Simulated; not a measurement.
## Li2O: computed property card

Li$_{2}$O:
```yaml
crystal:
  lattice:
    - [0.00000, 2.28637, 2.28637]
    - [2.28637, 0.00000, 2.28637]
    - [2.28637, 2.28637, 0.00000]
  atoms:
    - { symbol: O, position: [0.00000, 0.00000, 0.00000] }
    - { symbol: Li, position: [0.25000, 0.25000, 0.25000] }
    - { symbol: Li, position: [0.75000, 0.75000, 0.75000] }
```

Space group Fm-3m (No. 225), anti-fluorite; conventional cell a = b = c = 4.5727 Å, α = β = γ = 90.00°.

Method: the unnamed program at the r²SCAN level (PAW). The cell and atoms are relaxed at this level. Other levels are named where they apply.

### Cell and energy

* **Volume per atom**: 7.97 Å³
* **Density**: 2.08 g/cm³
* **Formation energy from the elements (no fitted shifts)**: -1.97 eV/atom

### Electronic structure

* **Band gap**: 5.77 eV (indirect)
* **Valence-band maximum**: at Γ
* **Conduction-band minimum**: at X (3 equivalent valleys)
* **Smallest direct gap on the standard path**: 6.20 eV
* **Electron effective mass**: 0.43, 0.43, 0.81 mₑ (principal values)
* **Hole effective mass, band 1 of 3 at the edge**: 1.8 along [100], 14 along [110], 4.3 along [111] (mₑ)
* **Hole effective mass, band 2 of 3 at the edge**: 1.8 along [100], 1.8 along [110], 4.3 along [111] (mₑ)
* **Hole effective mass, band 3 of 3 at the edge**: 0.96 along [100], 0.65 along [110], 0.59 along [111] (mₑ)
* **HSE06 gap on the r²SCAN cell**: 6.65 eV

### Mechanics

Bulk modulus (Birch–Murnaghan fit): 87.1 GPa
Pressure derivative B′: 3.9
Elastic constants (relaxed ions, GPa): C11 = 219, C12 = 21.3, C44 = 63.6
Mechanical stability: stable (all eigenvalues of C positive)
Hill bulk and shear moduli: 87.1 and 75.9 GPa
Young's modulus: 177 GPa
Poisson's ratio: 0.16
Debye temperature from the elastic constants: 991 K

### Dielectric response

* **Electronic dielectric constant ε∞ (DFPT)**: 2.74
* **Static dielectric constant ε0 (ions relaxed, cell fixed)**: 6.98
* **Born charges (a third of the trace)**: O -1.80, Li +0.90 e

### Phonons

- Highest zone-centre frequency (without LO–TO term) = 67.7 meV
- Zone-centre stability = no imaginary mode at Γ
- Dynamical stability on the path = stable (no imaginary branch)
- Zero-point energy = 82.8 meV/atom
- Vibrational entropy at 300 K = 12.0 J/(K·mol of atoms)

### Charges

* **Bader charges**: O -1.73, Li +0.87 e

Measured values beside these (the calculation is for a static lattice, so differences also hold thermal and zero-point effects unless the basis says static lattice):

| quantity | measured | r²SCAN | basis and source |
|---|---|---|---|
| gap (eV) | 8.00 | 5.77; HSE06 6.65 | temperature not stated; as given in arXiv:1807.05623 |
| a (Å) | 4.573 | 4.573 | 0 K or low temperature; a(T) extrapolated to 0 K; zero-point expansion not removed; as given in Alok Shukla, Michael Dolg, Peter Fulde et al., The Journal of Chemical Physics (1998), arXiv:cond-mat/9803380 |
| B₀ (GPa) | 89.0 | 87.1 | 0 K or low temperature; extrapolated to 0 K; zero-point effect not removed; as given in Alok Shukla, Michael Dolg, Peter Fulde et al., The Journal of Chemical Physics (1998), arXiv:cond-mat/9803380 |
| ε∞ | 2.68 | 2.74 | temperature not stated; as given in Priya Sony, Alok Shukla, Physical Review B (2008), arXiv:0801.3308 |

The r²SCAN relaxation kept the symmetry of its start. The references are the lowest solids computed at this level, not always the standard phases (solids in place of the gases).

Potentials: the later of the program's two PAW sets.
